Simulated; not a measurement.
Rb (bcc (W type)): measured values beside static-lattice DFT from the program (plane waves, PAW), each functional on its own relaxed cell.

Basis and source of the measured values:
- a, V: static lattice; 0 K; as given in Gábor I. Csonka, John P. Perdew, Adrienn Ruzsinszky et al., Physical Review B (2009), arXiv:0903.4037
- B₀: static lattice; 0 K; corrected for temperature and zero-point phonon effects; sources disagree; as given in H. Levämäki, M. P. J. Punkkinen, K. Kokko et al., Physical Review B (2014), arXiv:1402.3671
- C11, C12, C44: temperature not stated; as given in arXiv:1601.06701

```tsv
quantity	measured	LDA	PBE	PBE+D3(BJ)	PBEsol	r²SCAN	r²SCAN+D4
a (Å)	5.576	5.371	5.671	5.558	5.573	5.747	5.723
V (Å³/atom)	86.68	77.46	91.19	85.86	86.53	94.93	93.71
B₀ (GPa)	2.9	3.6	2.8	3.2	2.9	2.6	–
C11 (GPa)	3.4	3.9	3.0	3.5	3.2	3.0	–
C12 (GPa)	2.9	3.4	2.6	2.9	2.7	2.4	–
C44 (GPa)	2.2	2.4	2.0	2.3	2.1	1.8	–
```

Errors where the measurement is reduced to the static lattice: a: LDA -3.7 %, PBE 1.7 %, PBE+D3(BJ) -0.3 %, PBEsol -0.1 %, r²SCAN 3.1 %, r²SCAN+D4 2.6 %; V: LDA -10.6 %, PBE 5.2 %, PBE+D3(BJ) -1.0 %, PBEsol -0.2 %, r²SCAN 9.5 %, r²SCAN+D4 8.1 %.

Where the basis is not the static lattice, differences also hold thermal and zero-point effects, which the calculations leave out.

All cells were relaxed under the symmetry of their starts (and spin orders); stability against distortions was not tested throughout. Spin–orbit coupling is left out wherever it is not named.

Potentials: the later of the program's two PAW sets.

The program is a plane-wave DFT code.
